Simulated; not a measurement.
# AlBH₂ (singlet): one geometry, many settings at scale of all distances = 0.872, part 2 of 2

Gaussian basis; the settings change from run to run. Earlier steps stand in the parts before.

**8. BCCD(T) on UHF/cc-pVDZ**

Contents of in.yaml:

```yaml
crystal:
  periodic: [false, false, false]
  atoms:
    - {symbol: B, position_ang: [0.000000, 0.000000, 1.294733]}
    - {symbol: Al, position_ang: [0.000000, 0.000000, -0.658940]}
    - {symbol: H, position_ang: [0.000000, 0.876343, 1.876039]}
    - {symbol: H, position_ang: [0.000000, -0.876343, 1.876039]}
basis:
  gaussian: {orbitals: cc-pVDZ}
magnetization: {spin_polarized: true, initial_magnetization: 0}
correlation: {method: bccd_t, electrons: valence}
```

Run with:

```sh
$ dft run in.yaml --threads 1 --pin off --events-out ev --progress --plain --max-ram 2393MiB
```

Standard output:

```text
Functional definition: HF
  name "HF"
  cite "Fock, Z. Phys. 61, 126 (1930) doi:10.1007/BF01340294"
  parent pbe
  exchange = exact_x
  correlation = 0
399 factors; integrals over basis functions are off by at most 7.0e-4 eV
mean field evaluation 1: about -7282.0068 eV, gradient 8.2e0 eV
mean field evaluation 2: about -7282.0343 eV, gradient 8.2e0 eV
mean field evaluation 4: about -7282.6703 eV, gradient 4.9e-1 eV
mean field evaluation 8: about -7282.6752 eV, gradient 5.3e-4 eV
mean field evaluation 16: about -7282.7131 eV, gradient 3.4e-1 eV
mean field evaluation 32: about -7282.7338 eV, gradient 1.6e-1 eV
mean field evaluation 64: about -7282.0068 eV, gradient 8.2e0 eV
mean field evaluation 96: about -7281.9072 eV, gradient 6.1e0 eV
mean field evaluation 128: about -7282.7097 eV, gradient 5.8e-4 eV
mean field evaluation 160: about -7280.1550 eV, gradient 1.0e0 eV
mean field evaluation 192: about -7283.0942 eV, gradient 2.3e-2 eV
mean field evaluation 224: about -7279.8374 eV, gradient 6.2e0 eV
mean field evaluation 256: about -7281.1102 eV, gradient 4.7e-1 eV
mean field evaluation 288: about -7279.9678 eV, gradient 9.2e-1 eV
mean field evaluation 320: about -7281.1514 eV, gradient 1.3e-3 eV
mean field evaluation 352: about -7278.8161 eV, gradient 1.0e-2 eV
mean field evaluation 384: about -7282.7064 eV, gradient 2.2e-1 eV
mean field evaluation 416: about -7281.1514 eV, gradient 8.2e-4 eV
mean field evaluation 448: about -7279.1965 eV, gradient 5.7e0 eV
mean field evaluation 480: about -7282.7096 eV, gradient 1.7e-2 eV
mean field evaluation 512: about -7281.1514 eV, gradient 6.9e-4 eV
mean field evaluation 544: about -7280.0141 eV, gradient 3.1e-3 eV
mean field evaluation 576: about -7280.0482 eV, gradient 8.4e-1 eV
mean field evaluation 608: about -7280.4983 eV, gradient 1.8e-2 eV
mean field evaluation 640: about -7282.6752 eV, gradient 4.2e-3 eV
mean field evaluation 672: about -7280.4983 eV, gradient 5.4e-4 eV
mean field evaluation 704: about -7276.7778 eV, gradient 1.5e0 eV
mean field -7283.09426181 eV, -267.6487774628 hartree, gradient 2.3e-6 eV, S^2 0.871135; 17 other end points of the search recorded, 0 dependent functions left out
determinant -7283.09426181 eV, -267.6487774628 hartree, with singles and doubles -7287.06635743 eV, -267.7947492847 hartree
determinant -7282.70967345 eV, -267.6346441013 hartree, with singles and doubles -7286.77017499 eV, -267.7838647807 hartree
determinant -7281.15135207 eV, -267.5773768470 hartree, with singles and doubles -7285.21170806 eV, -267.7265921775 hartree
determinant -7280.57681337 eV, -267.5562629390 hartree, with singles and doubles -7284.99952604 eV, -267.7187946319 hartree
determinant -7280.49826641 eV, -267.5533763914 hartree, with singles and doubles -7284.35476721 eV, -267.6951001821 hartree
determinant -7283.09426181 eV, -267.6487774628 hartree, with singles and doubles -7287.08663829 eV, -267.7954945924 hartree
determinant -7282.70967345 eV, -267.6346441013 hartree, with singles and doubles -7286.78331933 eV, -267.7843478264 hartree
6 core orbitals not correlated: weight in the atoms' cores, before any rotation towards them, 1.000 or more for the frozen orbitals, at most 0.000 for the correlated occupied ones
reference -7283.09426181 eV, -267.6487774628 hartree; 4, 4 occupied and 32, 32 virtual orbitals, 399 factors
second order -3.01062864 eV of doubles, -0.00000000 eV of singles
cycle   1  -4.01363611 eV  change   -2.1e-2 eV  update   1.9e-2
cycle   2  -3.99027377 eV  change    2.3e-2 eV  update   7.0e-3
cycle   3  -3.98537797 eV  change    4.9e-3 eV  update   2.8e-3
cycle   4  -3.98531953 eV  change    5.8e-5 eV  update   1.4e-3
cycle   5  -3.98555517 eV  change   -2.4e-4 eV  update   6.9e-4
cycle   6  -3.98569257 eV  change   -1.4e-4 eV  update   3.5e-4
cycle   7  -3.98581687 eV  change   -1.2e-4 eV  update   1.8e-4
cycle   8  -3.98582853 eV  change   -1.2e-5 eV  update   8.5e-5
cycle   9  -3.98581478 eV  change    1.4e-5 eV  update   5.3e-5
cycle  10  -3.98581061 eV  change    4.2e-6 eV  update   4.2e-5
cycle  11  -3.98581235 eV  change   -1.7e-6 eV  update   3.8e-5
cycle  12  -3.98581717 eV  change   -4.8e-6 eV  update   3.3e-5
cycle  13  -3.98582680 eV  change   -9.6e-6 eV  update   2.5e-5
cycle  14  -3.98583523 eV  change   -8.4e-6 eV  update   1.8e-5
cycle  15  -3.98584105 eV  change   -5.8e-6 eV  update   1.2e-5
cycle  16  -3.98584032 eV  change    7.3e-7 eV  update   6.7e-6
perturbative correction -0.09431419 eV, -0.0034659826 hartree
Total energy: -7287.17441632 eV, -267.7987203755 hartree
```

Run time: 4.8 s. Hardware: 1 thread of Arm Neoverse V2, shared host.

From the report: ⟨S²⟩ of the determinant 0.871 (pure singlet: 0.00); correlation -4.0802 eV; largest double amplitude 0.09. The determinant is far from a pure spin state, so its energy mixes those of several spin states (harmless only where they are near-degenerate, as at dissociation).

**9. CCSD on UHF/def2-SVP**

Changes to in.yaml since step 8:

```diff
@@ -8,4 +8,5 @@
 basis:
-  gaussian: {orbitals: cc-pVDZ}
+  gaussian: {orbitals: def2-SVP}
 magnetization: {spin_polarized: true, initial_magnetization: 0}
-correlation: {method: bccd_t, electrons: valence}
+correlation: {method: ccsd, electrons: valence}
+output: {forces: true}
```

The command is unchanged.

Standard output:

```text
Functional definition: HF
  name "HF"
  cite "Fock, Z. Phys. 61, 126 (1930) doi:10.1007/BF01340294"
  parent pbe
  exchange = exact_x
  correlation = 0
406 factors; integrals over basis functions are off by at most 8.7e-4 eV
mean field evaluation 1: about -7272.7774 eV, gradient 2.0e1 eV
mean field evaluation 2: about -7272.8123 eV, gradient 1.9e1 eV
mean field evaluation 4: about -7277.0741 eV, gradient 2.2e0 eV
mean field evaluation 8: about -7277.2392 eV, gradient 2.6e-1 eV
mean field evaluation 16: about -7277.5780 eV, gradient 2.2e0 eV
mean field evaluation 32: about -7280.3269 eV, gradient 2.2e-6 eV
mean field evaluation 64: about -7279.9776 eV, gradient 5.6e-1 eV
mean field evaluation 96: about -7277.2445 eV, gradient 2.3e-3 eV
mean field evaluation 128: about -7276.4010 eV, gradient 6.6e0 eV
mean field evaluation 160: about -7280.2868 eV, gradient 9.0e-1 eV
mean field evaluation 192: about -7280.3216 eV, gradient 2.6e-1 eV
mean field evaluation 224: about -7273.1685 eV, gradient 8.8e0 eV
mean field evaluation 256: about -7279.9384 eV, gradient 7.6e-6 eV
mean field evaluation 288: about -7280.3122 eV, gradient 4.2e-1 eV
mean field evaluation 320: about -7279.6877 eV, gradient 1.9e0 eV
mean field evaluation 352: about -7278.3631 eV, gradient 1.2e-3 eV
mean field evaluation 384: about -7272.2546 eV, gradient 1.3e1 eV
mean field evaluation 416: about -7279.9258 eV, gradient 1.3e-3 eV
mean field evaluation 448: about -7277.7118 eV, gradient 8.4e-4 eV
mean field evaluation 480: about -7274.8287 eV, gradient 4.1e-4 eV
mean field evaluation 512: about -7274.7368 eV, gradient 1.9e0 eV
mean field evaluation 544: about -7276.2586 eV, gradient 3.5e0 eV
mean field evaluation 576: about -7274.1554 eV, gradient 1.8e-1 eV
mean field evaluation 608: about -7274.0944 eV, gradient 7.3e0 eV
mean field evaluation 640: about -7272.8731 eV, gradient 3.5e-1 eV
mean field evaluation 672: about -7272.8230 eV, gradient 4.4e-2 eV
mean field evaluation 704: about -7272.7182 eV, gradient 6.9e-3 eV
mean field evaluation 736: about -7275.3769 eV, gradient 6.8e0 eV
mean field evaluation 768: about -7278.3631 eV, gradient 1.3e-3 eV
mean field evaluation 800: about -7276.0390 eV, gradient 1.2e-3 eV
mean field evaluation 832: about -7279.9365 eV, gradient 3.0e-1 eV
mean field evaluation 864: about -7279.9258 eV, gradient 1.3e-3 eV
mean field evaluation 896: about -7278.3604 eV, gradient 2.3e-1 eV
mean field evaluation 928: about -7277.2204 eV, gradient 1.4e0 eV
mean field evaluation 960: about -7277.7112 eV, gradient 1.1e-1 eV
mean field evaluation 992: about -7279.9384 eV, gradient 8.9e-7 eV
mean field evaluation 1024: about -7278.2233 eV, gradient 2.3e0 eV
mean field evaluation 1056: about -7275.8094 eV, gradient 5.0e0 eV
mean field evaluation 1088: about -7276.4403 eV, gradient 8.8e0 eV
mean field evaluation 1120: about -7279.9396 eV, gradient 2.3e-1 eV
mean field evaluation 1152: about -7278.3631 eV, gradient 1.5e-2 eV
mean field evaluation 1184: about -7278.3630 eV, gradient 2.4e-2 eV
mean field evaluation 1216: about -7276.0238 eV, gradient 1.3e0 eV
mean field evaluation 1248: about -7278.4827 eV, gradient 8.8e0 eV
mean field evaluation 1280: about -7279.9313 eV, gradient 2.2e-1 eV
mean field evaluation 1312: about -7280.3174 eV, gradient 2.5e-1 eV
mean field evaluation 1344: about -7277.8150 eV, gradient 1.1e-3 eV
mean field evaluation 1376: about -7280.1714 eV, gradient 5.5e-1 eV
mean field evaluation 1408: about -7279.5565 eV, gradient 2.9e0 eV
mean field evaluation 1440: about -7278.3631 eV, gradient 2.4e-3 eV
mean field evaluation 1472: about -7280.0346 eV, gradient 6.2e-1 eV
mean field evaluation 1504: about -7279.8988 eV, gradient 1.3e-1 eV
mean field -7280.32688885 eV, -267.5470783824 hartree, gradient 2.2e-6 eV, S^2 0.852418; 24 other end points of the search recorded, 0 dependent functions left out
determinant -7280.32688885 eV, -267.5470783824 hartree, with singles and doubles -7284.29992155 eV, -267.6930846413 hartree
determinant -7279.92578279 eV, -267.5323380065 hartree, with singles and doubles -7283.97678368 eV, -267.6812095435 hartree
determinant -7278.36305896 eV, -267.4749089652 hartree, with singles and doubles -7282.42181295 eV, -267.6240654231 hartree
determinant -7277.81499012 eV, -267.4547678068 hartree, with singles and doubles -7282.16883311 eV, -267.6147685856 hartree
determinant -7277.71183484 eV, -267.4509769200 hartree, with singles and doubles -7281.53733940 eV, -267.5915616195 hartree
determinant -7280.32688885 eV, -267.5470783824 hartree, with singles and doubles -7284.32396743 eV, -267.6939683111 hartree
determinant -7279.92578279 eV, -267.5323380065 hartree, with singles and doubles -7283.99155236 eV, -267.6817522825 hartree
determinant -7279.98354213 eV, -267.5344606233 hartree, with singles and doubles -7284.30398022 eV, -267.6932337945 hartree
determinant -7279.98354213 eV, -267.5344606233 hartree, with singles and doubles -7284.31160297 eV, -267.6935139254 hartree
determinant -7279.93842620 eV, -267.5328026433 hartree, with singles and doubles -7284.31348472 eV, -267.6935830783 hartree
determinant -7279.93842620 eV, -267.5328026433 hartree, with singles and doubles -7284.31493674 eV, -267.6936364391 hartree
determinant -7277.24449968 eV, -267.4338026697 hartree, with singles and doubles -7282.29707308 eV, -267.6194813174 hartree
6 core orbitals not correlated: weight in the atoms' cores, before any rotation towards them, 1.000 or more for the frozen orbitals, at most 0.000 for the correlated occupied ones
reference -7280.32688885 eV, -267.5470783824 hartree; 4, 4 occupied and 32, 32 virtual orbitals, 406 factors
second order -3.04792190 eV of doubles, -0.00000000 eV of singles
cycle   1  -3.99707957 eV  change   -9.9e-7 eV  update   3.2e-6
cycle   2  -3.99708013 eV  change   -5.6e-7 eV  update   2.5e-6
cycle   3  -3.99708035 eV  change   -2.2e-7 eV  update   1.5e-6
cycle   4  -3.99708081 eV  change   -4.6e-7 eV  update   7.3e-7
cycle   5  -3.99708126 eV  change   -4.5e-7 eV  update   3.3e-7
cycle   6  -3.99708144 eV  change   -1.8e-7 eV  update   2.7e-7
the calculation of the forces begins
Total energy: -7284.32397029 eV, -267.6939684160 hartree
Atom 0 at     0.000000     0.000000     1.294733 Å, force    -0.000000    -0.000000    -2.798689 eV/Å
Atom 1 at     0.000000     0.000000    -0.658940 Å, force     0.000000     0.000000    -3.157599 eV/Å
Atom 2 at     0.000000     0.876343     1.876039 Å, force     0.000000     4.818882     2.978144 eV/Å
Atom 3 at     0.000000    -0.876343     1.876039 Å, force     0.000000    -4.818882     2.978144 eV/Å
Dipole moment:    -0.000000    -0.000000     0.161496 e Å
```

It took 8.5 s on 1 thread of Arm Neoverse V2, shared host.

From the report: ⟨S²⟩ of the determinant 0.852 (pure singlet: 0.00); correlation -3.9971 eV; T1 0.072; largest double amplitude 0.10. The determinant is far from a pure spin state, so its energy mixes those of several spin states (harmless only where they are near-degenerate, as at dissociation).

**10. CCSD on UHF/def2-SVPD**

Changes to in.yaml since step 9:

```diff
@@ -8,3 +8,3 @@
 basis:
-  gaussian: {orbitals: def2-SVP}
+  gaussian: {orbitals: def2-SVPD}
 magnetization: {spin_polarized: true, initial_magnetization: 0}
```

Same command.

Standard output:

```text
Functional definition: HF
  name "HF"
  cite "Fock, Z. Phys. 61, 126 (1930) doi:10.1007/BF01340294"
  parent pbe
  exchange = exact_x
  correlation = 0
571 factors; integrals over basis functions are off by at most 7.0e-4 eV
mean field evaluation 1: about -7272.8368 eV, gradient 2.0e1 eV
mean field evaluation 2: about -7272.8473 eV, gradient 2.0e1 eV
mean field evaluation 4: about -7277.1144 eV, gradient 2.2e0 eV
mean field evaluation 8: about -7277.2809 eV, gradient 2.6e-1 eV
mean field evaluation 16: about -7277.6229 eV, gradient 2.2e0 eV
mean field evaluation 32: about -7277.8994 eV, gradient 2.0e-2 eV
mean field evaluation 64: about -7280.0643 eV, gradient 5.5e-1 eV
mean field evaluation 96: about -7277.2867 eV, gradient 4.1e-6 eV
mean field evaluation 128: about -7277.8259 eV, gradient 5.4e-2 eV
mean field evaluation 160: about -7279.9778 eV, gradient 2.3e-6 eV
mean field evaluation 192: about -7280.3839 eV, gradient 1.1e-1 eV
mean field evaluation 224: about -7279.8424 eV, gradient 3.4e0 eV
mean field evaluation 256: about -7272.2907 eV, gradient 1.3e1 eV
mean field evaluation 288: about -7280.0186 eV, gradient 1.2e-3 eV
mean field evaluation 320: about -7280.3845 eV, gradient 3.5e-3 eV
mean field evaluation 352: about -7280.3464 eV, gradient 1.2e0 eV
mean field evaluation 384: about -7278.2397 eV, gradient 1.0e0 eV
mean field evaluation 416: about -7276.2014 eV, gradient 4.6e0 eV
mean field evaluation 448: about -7279.9778 eV, gradient 3.5e-3 eV
mean field evaluation 480: about -7277.4370 eV, gradient 1.6e0 eV
mean field evaluation 512: about -7277.1618 eV, gradient 5.0e0 eV
mean field evaluation 544: about -7274.8824 eV, gradient 9.3e-4 eV
mean field evaluation 576: about -7276.2422 eV, gradient 7.2e0 eV
mean field evaluation 608: about -7274.2574 eV, gradient 7.0e-1 eV
mean field evaluation 640: about -7274.2283 eV, gradient 1.8e-1 eV
mean field evaluation 672: about -7273.5203 eV, gradient 7.4e-4 eV
mean field evaluation 704: about -7272.9635 eV, gradient 1.6e-2 eV
mean field evaluation 736: about -7272.9592 eV, gradient 7.0e-2 eV
mean field evaluation 768: about -7280.0186 eV, gradient 1.4e-2 eV
mean field evaluation 800: about -7277.7581 eV, gradient 1.4e0 eV
mean field evaluation 832: about -7274.2905 eV, gradient 4.2e-1 eV
mean field evaluation 864: about -7280.0066 eV, gradient 4.7e-1 eV
mean field evaluation 896: about -7280.0186 eV, gradient 1.7e-2 eV
mean field evaluation 928: about -7277.2890 eV, gradient 3.7e-1 eV
mean field evaluation 960: about -7277.8276 eV, gradient 4.4e-3 eV
mean field evaluation 992: about -7277.7524 eV, gradient 1.5e0 eV
mean field evaluation 1024: about -7277.2867 eV, gradient 7.1e-4 eV
mean field evaluation 1056: about -7277.8276 eV, gradient 2.5e-4 eV
mean field evaluation 1088: about -7280.0186 eV, gradient 8.3e-4 eV
mean field evaluation 1120: about -7280.0185 eV, gradient 5.7e-2 eV
mean field evaluation 1152: about -7277.2856 eV, gradient 4.8e-2 eV
mean field evaluation 1184: about -7278.4212 eV, gradient 3.7e-2 eV
mean field evaluation 1216: about -7276.1704 eV, gradient 1.2e-3 eV
mean field evaluation 1248: about -7275.7514 eV, gradient 8.0e-4 eV
mean field evaluation 1280: about -7280.0164 eV, gradient 1.6e-1 eV
mean field evaluation 1312: about -7280.0664 eV, gradient 2.0e0 eV
mean field evaluation 1344: about -7279.9778 eV, gradient 1.0e-2 eV
mean field evaluation 1376: about -7277.9001 eV, gradient 6.8e-2 eV
mean field evaluation 1408: about -7280.3489 eV, gradient 1.2e0 eV
mean field evaluation 1440: about -7280.2422 eV, gradient 6.7e-1 eV
mean field evaluation 1472: about -7277.5616 eV, gradient 7.0e0 eV
mean field evaluation 1504: about -7278.4212 eV, gradient 3.2e-2 eV
mean field evaluation 1536: about -7280.0080 eV, gradient 5.0e-2 eV
mean field -7280.38446985 eV, -267.5491944453 hartree, gradient 6.0e-6 eV, S^2 0.867937; 23 other end points of the search recorded, 0 dependent functions left out
determinant -7280.38446985 eV, -267.5491944453 hartree, with singles and doubles -7284.51641604 eV, -267.7010406670 hartree
determinant -7280.01861356 eV, -267.5357494744 hartree, with singles and doubles -7284.23487969 eV, -267.6906943970 hartree
determinant -7278.42126193 eV, -267.4770478849 hartree, with singles and doubles -7282.65888491 eV, -267.6327776569 hartree
determinant -7277.90038541 eV, -267.4579060258 hartree, with singles and doubles -7282.42848448 eV, -267.6243105973 hartree
determinant -7277.82756168 eV, -267.4552298029 hartree, with singles and doubles -7281.80767515 eV, -267.6014962752 hartree
determinant -7280.38446985 eV, -267.5491944453 hartree, with singles and doubles -7284.52410120 eV, -267.7013230913 hartree
determinant -7280.01861356 eV, -267.5357494744 hartree, with singles and doubles -7284.23244125 eV, -267.6906047860 hartree
determinant -7280.02970025 eV, -267.5361569029 hartree, with singles and doubles -7284.51273376 eV, -267.7009053457 hartree
determinant -7280.02970025 eV, -267.5361569029 hartree, with singles and doubles -7284.50309720 eV, -267.7005512086 hartree
determinant -7279.97779851 eV, -267.5342495492 hartree, with singles and doubles -7284.52978605 eV, -267.7015320058 hartree
determinant -7279.97779851 eV, -267.5342495492 hartree, with singles and doubles -7284.50719081 eV, -267.7007016459 hartree
determinant -7277.28667007 eV, -267.4353524031 hartree, with singles and doubles -7282.62278176 eV, -267.6314508907 hartree
6 core orbitals not correlated: weight in the atoms' cores, before any rotation towards them, 1.000 or more for the frozen orbitals, at most 0.000 for the correlated occupied ones
reference -7280.38446985 eV, -267.5491944453 hartree; 4, 4 occupied and 50, 50 virtual orbitals, 571 factors
second order -3.16495461 eV of doubles, -0.00000000 eV of singles
cycle   1  -4.13963203 eV  change   -6.8e-7 eV  update   3.8e-6
cycle   2  -4.13963280 eV  change   -7.7e-7 eV  update   3.0e-6
cycle   3  -4.13963393 eV  change   -1.1e-6 eV  update   2.1e-6
cycle   4  -4.13963470 eV  change   -7.7e-7 eV  update   1.5e-6
cycle   5  -4.13963525 eV  change   -5.5e-7 eV  update   1.1e-6
cycle   6  -4.13963549 eV  change   -2.4e-7 eV  update   7.9e-7
cycle   7  -4.13963567 eV  change   -1.8e-7 eV  update   6.2e-7
cycle   8  -4.13963576 eV  change   -8.8e-8 eV  update   4.8e-7
cycle   9  -4.13963579 eV  change   -3.7e-8 eV  update   3.2e-7
cycle  10  -4.13963588 eV  change   -9.3e-8 eV  update   2.4e-7
the calculation of the forces begins
Total energy: -7284.52410574 eV, -267.7013232581 hartree
Atom 0 at     0.000000     0.000000     1.294733 Å, force    -0.000001    -0.000000    -2.692839 eV/Å
Atom 1 at     0.000000     0.000000    -0.658940 Å, force     0.000000     0.000000    -3.137853 eV/Å
Atom 2 at     0.000000     0.876343     1.876039 Å, force     0.000000     4.769664     2.915346 eV/Å
Atom 3 at     0.000000    -0.876343     1.876039 Å, force     0.000000    -4.769664     2.915346 eV/Å
Dipole moment:    -0.000000    -0.000000     0.136852 e Å
```

Wall time 22 s (1 thread of Arm Neoverse V2, shared host).

From the report: ⟨S²⟩ of the determinant 0.868 (pure singlet: 0.00); correlation -4.1396 eV; T1 0.067; largest double amplitude 0.10. The determinant is far from a pure spin state, so its energy mixes those of several spin states (harmless only where they are near-degenerate, as at dissociation).

**11. The runs in one table**

Where basis and cores are those of an earlier RCCSDT(Q)/cc-pVDZ run (-7287.1923 eV), and the state is the same kind, the miss against it is given.

| level | correlated | functions | energy (eV) | from RCCSDT(Q) (meV) | time |
| --- | --- | --- | --- | --- | --- |
| MP2 on RHF/6-31++G** | all | 54 | -7286.3276 |  | 0.42 s |
| BCCD(T) on UHF/STO-3G | all | 16 | -7196.7836 |  | 1.1 s |
| BCCD on RHF/cc-pVDZ | outside noble gas | 42 | -7287.0669 | 125.4 | 1.1 s |
| HF/STO-3G |  | 16 | -7194.7403 |  | 0.15 s |
| BCCD/cc-pVDZ (on PBE0 orbitals) | outside noble gas | 42 | -7287.0224 | 169.9 | 1.9 s |
| CISDT/6-31G | outside noble gas | 26 | -7284.4355 |  | 0.99 s |
| BCCD(T) on UHF/cc-pVDZ | valence | 42 | -7287.1744 | 17.9 | 4.8 s |
| CCSD on UHF/def2-SVP | valence | 42 | -7284.3240 |  | 8.5 s |
| CCSD on UHF/def2-SVPD | valence | 60 | -7284.5241 |  | 22 s |

**12. What came out**

The summary covers parts 1 to 2.

| quantity | value |
| --- | --- |
| runs | 9 |
| quickest | HF/STO-3G, 0.15 s |
| slowest | CCSD on UHF/def2-SVPD, 22 s |

What this shows: Total energies in different bases, with other cores or another treatment of relativity can't be set against each other. CCSD on UHF/def2-SVPD took 147 times as long as HF/STO-3G; the jobs differ in more than the method. Among the correlated runs with a miss given, it spans +18 to +170 meV. Cores frozen from Kohn-Sham orbitals shift the total energy.
